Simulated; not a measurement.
PbCl2 (Pnma, No. 62), treated with rVV10 (plane waves, PAW).

Numerical settings: plane-wave cutoff 500 eV, 8×4×4 k mesh (along the axes of the cell as run), gaussian smearing 0.02 eV, scalar-relativistic PAW data made under PBE.

Cell (relaxed at this level):

Space group Pnma (No. 62); a = 7.645 Å, b = 4.569 Å, c = 9.145 Å, α = 90.00°, β = 90.00°, γ = 90.00°

```tsv
atom	site	symmetry	x	y	z
Pb	4c	.m.	0.2382	0.2500	0.0976
Cl	4c	.m.	0.1417	0.2500	0.4228
Cl	4c	.m.	0.0195	0.2500	0.8370
```

Question: Give the computed band gap.

Answer: 
band gap: 3.72 eV (on the SCF k mesh)

Measured, for comparison: band gap 4.86 eV (temperature not stated, no zero-point or thermal correction; as tabulated in Jishi et al. (2016), arXiv:1606.03425).

Spin–orbit coupling is not included; with these elements it can move the gap by several tenths of an eV or more.

The result took around 2.6 core-minutes (rough).

The program is an electronic-structure code.
